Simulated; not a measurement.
**Al2H (doublet): one geometry, many settings at angle Al2–Al1–H3 = 180.0°**

What do other methods and options give for Al2H (doublet) at this geometry, and how long do they take?

The runs use an electronic-structure code, Gaussian basis; the settings change from run to run.

24 further runs of the same task are left out: 8 for a known fault of the program, 1 for a mislabelled method, 12 that didn't finish, 3 set aside as unsound or not needed.

## (1) The system

The geometry derives from a PBE0/def2-TZVP stationary point (not a proven minimum). One angle is set to the value named; bond lengths are kept.

3 atoms, charge 0, spin multiplicity 2.

Atoms are counted from 1 here; the program's logs count them from 0.

Bond lengths: Al1–Al2 2.677 Å, Al1–H3 1.619 Å. Angles: Al2–Al1–H3 180.0°.

## (2) BCCD(T)/def2-SVP

File in.yaml:

```yaml
crystal:
  periodic: [false, false, false]
  atoms:
    - {symbol: Al, position_ang: [0.000000, 0.000000, 0.352569]}
    - {symbol: Al, position_ang: [0.000000, 0.000000, -2.324369]}
    - {symbol: H, position_ang: [0.000000, 0.000000, 1.971799]}
basis:
  gaussian: {orbitals: def2-SVP}
magnetization: {spin_polarized: true, initial_magnetization: 1}
hamiltonian: {xc: {name: PBE}}
correlation: {method: bccd_t, electrons: all}
output: {forces: true}
```

The run is started by

```console
dft run in.yaml --threads 1 --pin off --events-out ev --progress --plain --max-ram 2502MiB
```

Standard output, shortened:

```text
Functional definition: PBE
  name "PBE"
  cite "Perdew, Burke & Ernzerhof, Phys. Rev. Lett. 77, 3865 (1996) doi:10.1103/PhysRevLett.77.3865"
  parent pbe
[...]
369 factors; integrals over basis functions are off by at most 1.1e-3 eV
[...]
mean field -13195.85616848 eV, -484.9387697192 hartree, gradient 2.3e-6 eV, S^2 0.755403; 12 other end points of the search recorded, 0 dependent functions left out
reference -13174.81206313 eV, -484.1654131116 hartree; 14, 13 occupied and 27, 28 virtual orbitals, 369 factors
second order -3.18117972 eV of doubles, -0.30244228 eV of singles
cycle   1  -3.89845139 eV  change   -4.2e-1 eV  update   7.3e-2
[...]
cycle  18  -4.14105916 eV  change    3.7e-8 eV  update   1.4e-7
perturbative correction -0.14114716 eV, -0.0051870623 hartree
[...]
Total energy: -13179.09426945 eV, -484.3227812912 hartree
Atom 0 at     0.000000     0.000000     0.352569 Å, force     0.000000    -0.000000     0.016658 eV/Å
Atom 1 at     0.000000     0.000000    -2.324369 Å, force     0.000000     0.000000     0.114448 eV/Å
Atom 2 at     0.000000     0.000000     1.971799 Å, force     0.000000    -0.000000    -0.131106 eV/Å
Dipole moment:     0.000000     0.000000     0.018003 e Å
```

Wall time 29 s (1 thread of Intel Xeon Platinum 8259CL at 2.50GHz, shared host).

From the report: ⟨S²⟩ of the determinant 0.755 (pure doublet: 0.75); correlation -4.2822 eV; largest double amplitude 0.08.

## (3) CCSDT on ROHF/STO-3G

File in.yaml:

```yaml
crystal:
  periodic: [false, false, false]
  atoms:
    - {symbol: Al, position_ang: [0.000000, 0.000000, 0.352569]}
    - {symbol: Al, position_ang: [0.000000, 0.000000, -2.324369]}
    - {symbol: H, position_ang: [0.000000, 0.000000, 1.971799]}
basis:
  gaussian: {orbitals: STO-3G}
magnetization: {spin_polarized: false, initial_magnetization: 1}
correlation: {method: ccsdt, electrons: outside_noble_gas}
```

Same command.

Standard output, shortened:

```text
Functional definition: HF
  name "HF"
  cite "Fock, Z. Phys. 61, 126 (1930) doi:10.1007/BF01340294"
  parent pbe
[...]
299 factors; integrals over basis functions are off by at most 3.2e-8 eV
[...]
mean field -13017.13039760 eV, -478.3707187838 hartree, gradient 7.9e-7 eV, S^2 0.750000; 7 other end points of the search recorded, 0 dependent functions left out
[...]
determinant -13017.13039760 eV, -478.3707187838 hartree, with singles and doubles -13019.33074084 eV, -478.4515799067 hartree
determinant -13015.19126309 eV, -478.2994569050 hartree, with singles and doubles -13017.35967595 eV, -478.3791446079 hartree
determinant -13011.78381378 eV, -478.1742354525 hartree, with singles and doubles -13015.93789908 eV, -478.3268952714 hartree
10 core orbitals not correlated: weight in the atoms' cores, before any rotation towards them, 0.999 or more for the frozen orbitals, at most 0.000 for the correlated occupied ones
reference -13017.13039760 eV, -478.3707187838 hartree; 4, 3 occupied and 5, 6 virtual orbitals, 299 factors
second order -1.25143373 eV of doubles, -0.00229222 eV of singles
cycle   1  -1.70964676 eV  change   -4.6e-1 eV  update   8.9e-2
[...]
cycle  19  -2.27726903 eV  change   -4.6e-7 eV  update   1.8e-7
Total energy: -13019.40766663 eV, -478.4544068773 hartree
```

It took 1.9 s on 1 thread of Intel Xeon Platinum 8259CL at 2.50GHz, shared host.

From the report: correlation -2.2773 eV; T1 0.082; largest double amplitude 0.17.

## (4) CCSDT(Q)/B on ROHF/6-31G*

in.yaml: that of step 3 with these lines changed.

```diff
@@ -7,4 +7,5 @@
 basis:
-  gaussian: {orbitals: STO-3G}
+  gaussian: {orbitals: "6-31G*", point_charges: [{charge: 0.50, position_ang: [3.213, -0.167, -0.617]}]}
 magnetization: {spin_polarized: false, initial_magnetization: 1}
-correlation: {method: ccsdt, electrons: outside_noble_gas}
+correlation: {method: ccsdt_q_b, electrons: valence, diis_vectors: 1}
+accuracy: high
```

Same command.

Standard output, shortened:

```text
Functional definition: HF
  name "HF"
  cite "Fock, Z. Phys. 61, 126 (1930) doi:10.1007/BF01340294"
  parent pbe
[...]
681 factors; integrals over basis functions are off by at most 2.7e-9 eV
[...]
mean field -13178.96769153 eV, -484.3181296387 hartree, gradient 6.3e-8 eV, S^2 0.750000; 13 other end points of the search recorded, 0 dependent functions left out
[...]
determinant -13178.96769153 eV, -484.3181296387 hartree, with singles and doubles -13182.12152992 eV, -484.4340310616 hartree
determinant -13178.55284598 eV, -484.3028843459 hartree, with singles and doubles -13181.74629906 eV, -484.4202415819 hartree
determinant -13177.32683053 eV, -484.2578291091 hartree, with singles and doubles -13180.62070521 eV, -484.3788767709 hartree
determinant -13176.54165071 eV, -484.2289742829 hartree, with singles and doubles -13179.94510453 eV, -484.3540489039 hartree
[...]
determinant -13175.83832446 eV, -484.2031275198 hartree, with singles and doubles -13179.30529172 eV, -484.3305362168 hartree
determinant -13178.96769153 eV, -484.3181296387 hartree, with singles and doubles -13182.12117578 eV, -484.4340180473 hartree
determinant -13178.55284598 eV, -484.3028843459 hartree, with singles and doubles -13181.74595612 eV, -484.4202289789 hartree
10 core orbitals not correlated: weight in the atoms' cores, before any rotation towards them, 1.000 or more for the frozen orbitals, at most 0.000 for the correlated occupied ones
reference -13178.96769153 eV, -484.3181296387 hartree; 4, 3 occupied and 26, 27 virtual orbitals, 681 factors
second order -2.29850248 eV of doubles, -0.02421068 eV of singles
cycle   1  -2.85987472 eV  change   -5.4e-1 eV  update   9.0e-2
[...]
cycle  87  -3.30309108 eV  change  -9.3e-12 eV  update  7.5e-10
perturbative correction -0.00607260 eV, -0.0002231641 hartree
Total energy: -13182.27685522 eV, -484.4397391611 hartree
```

It took 31 s on 1 thread of Intel Xeon Platinum 8259CL at 2.50GHz, shared host.

From the report: correlation -3.3092 eV; T1 0.027; largest double amplitude 0.08.

## (5) CCSD on UHF/aug-cc-pVDZ

File in.yaml:

```yaml
crystal:
  periodic: [false, false, false]
  atoms:
    - {symbol: Al, position_ang: [0.000000, 0.000000, 0.352569]}
    - {symbol: Al, position_ang: [0.000000, 0.000000, -2.324369]}
    - {symbol: H, position_ang: [0.000000, 0.000000, 1.971799]}
basis:
  gaussian: {orbitals: aug-cc-pVDZ}
magnetization: {spin_polarized: true, initial_magnetization: 1}
hamiltonian: {pseudopotentials: {relativity: none}}
correlation: {method: ccsd, electrons: valence, diis_vectors: 12}
accuracy: high
output: {forces: true}
```

Launched as before.

Standard output, shortened:

```text
Functional definition: HF
  name "HF"
  cite "Fock, Z. Phys. 61, 126 (1930) doi:10.1007/BF01340294"
  parent pbe
[...]
1111 factors; integrals over basis functions are off by at most 3.7e-9 eV
[...]
mean field -13179.80130875 eV, -484.3487645064 hartree, gradient 9.3e-8 eV, S^2 1.098845; 23 other end points of the search recorded, 0 dependent functions left out
determinant -13179.80130875 eV, -484.3487645064 hartree, with singles and doubles -13183.31487931 eV, -484.4778858429 hartree
determinant -13178.64499550 eV, -484.3062707782 hartree, with singles and doubles -13181.98884579 eV, -484.4291550097 hartree
determinant -13178.61978495 eV, -484.3053443075 hartree, with singles and doubles -13181.97932607 eV, -484.4288051667 hartree
determinant -13178.59155934 eV, -484.3043070356 hartree, with singles and doubles -13182.00143552 eV, -484.4296176739 hartree
[...]
determinant -13179.76546627 eV, -484.3474473194 hartree, with singles and doubles -13183.33249042 eV, -484.4785330393 hartree
10 core orbitals not correlated: weight in the atoms' cores, before any rotation towards them, 1.000 or more for the frozen orbitals, at most 0.000 for the correlated occupied ones
reference -13179.76546627 eV, -484.3474473194 hartree; 4, 3 occupied and 49, 50 virtual orbitals, 1111 factors
second order -2.62985277 eV of doubles, -0.00000000 eV of singles
cycle   1  -3.56702389 eV  change    2.7e-7 eV  update   3.5e-6
[...]
cycle  20  -3.56702218 eV  change  -1.2e-10 eV  update  4.4e-10
[...]
Total energy: -13183.33248844 eV, -484.4785329666 hartree
Atom 0 at     0.000000     0.000000     0.352569 Å, force    -0.000000     0.000000     0.106842 eV/Å
Atom 1 at     0.000000     0.000000    -2.324369 Å, force     0.000000    -0.000000    -0.145633 eV/Å
Atom 2 at     0.000000     0.000000     1.971799 Å, force     0.000000    -0.000000     0.038791 eV/Å
Dipole moment:     0.000000    -0.000000     0.024431 e Å
```

Run time: 42 s. Hardware: 1 thread of Intel Xeon Platinum 8259CL at 2.50GHz, shared host; peak memory 0.38 GiB.

From the report: ⟨S²⟩ of the determinant 0.783 (pure doublet: 0.75); correlation -3.5670 eV; T1 0.028; largest double amplitude 0.06.

## (6) CCSDT(Q) on ROHF/6-31++G**

File in.yaml:

```yaml
crystal:
  periodic: [false, false, false]
  atoms:
    - {symbol: Al, position_ang: [0.000000, 0.000000, 0.352569]}
    - {symbol: Al, position_ang: [0.000000, 0.000000, -2.324369]}
    - {symbol: H, position_ang: [0.000000, 0.000000, 1.971799]}
basis:
  gaussian: {orbitals: "6-31++G**"}
magnetization: {spin_polarized: false, initial_magnetization: 1}
hamiltonian: {pseudopotentials: {relativity: scalar}}
correlation: {method: ccsdt_q, electrons: outside_noble_gas}
```

The command is unchanged.

Standard output, shortened:

```text
Functional definition: HF
  name "HF"
  cite "Fock, Z. Phys. 61, 126 (1930) doi:10.1007/BF01340294"
  parent pbe
[...]
773 factors; integrals over basis functions are off by at most 1.5e-7 eV
[...]
mean field -13200.36399596 eV, -485.1044293235 hartree, gradient 2.0e-6 eV, S^2 0.750000; 10 other end points of the search recorded, 0 dependent functions left out
[...]
determinant -13200.36399596 eV, -485.1044293235 hartree, with singles and doubles -13203.72309124 eV, -485.2278737982 hartree
determinant -13198.35675222 eV, -485.0306644765 hartree, with singles and doubles -13201.90609813 eV, -485.1611005328 hartree
determinant -13198.02918063 eV, -485.0186264428 hartree, with singles and doubles -13201.62248873 eV, -485.1506780799 hartree
determinant -13197.92654712 eV, -485.0148547306 hartree, with singles and doubles -13201.50579127 eV, -485.1463895271 hartree
determinant -13196.88747842 eV, -484.9766696603 hartree, with singles and doubles -13200.21580630 eV, -485.0989834540 hartree
10 core orbitals not correlated: weight in the atoms' cores, before any rotation towards them, 1.000 or more for the frozen orbitals, at most 0.000 for the correlated occupied ones
reference -13200.36399596 eV, -485.1044293235 hartree; 4, 3 occupied and 38, 39 virtual orbitals, 773 factors
second order -2.49517107 eV of doubles, -0.02373311 eV of singles
cycle   1  -3.06323533 eV  change   -5.4e-1 eV  update   9.0e-2
[...]
cycle  20  -3.50862814 eV  change   -3.2e-7 eV  update   2.1e-7
perturbative correction -0.00658079 eV, -0.0002418397 hartree
Total energy: -13203.87920490 eV, -485.2336108692 hartree
Relativity: scalar
```

Wall time 31 s (1 thread of Intel Xeon Platinum 8259CL at 2.50GHz, shared host); peak memory 0.34 GiB.

From the report: correlation -3.5152 eV; T1 0.027; largest double amplitude 0.07.

## (7) The runs in one table

```
                                            level         correlated  functions  energy (eV)   time
               BCCD(T)/def2-SVP (on PBE orbitals)                all         41  -13179.0943   29 s
                             CCSDT on ROHF/STO-3G  outside noble gas         19  -13019.4077  1.9 s
CCSDT(Q)/B on ROHF/6-31G* (beside a point charge)            valence         40  -13182.2769   31 s
                          CCSD on UHF/aug-cc-pVDZ            valence         63  -13183.3325   42 s
      CCSDT(Q) on ROHF/6-31++G** (relativity set)  outside noble gas         52  -13203.8792   31 s
```

## (8) Outcome

| quantity | value |
| --- | --- |
| runs | 5 |
| quickest | CCSDT on ROHF/STO-3G, 1.9 s |
| slowest | CCSD on UHF/aug-cc-pVDZ, 42 s |

Total energies in different bases, with other cores or another treatment of relativity can't be set against each other. CCSD on UHF/aug-cc-pVDZ took 22 times as long as CCSDT on ROHF/STO-3G; the jobs differ in more than the method.
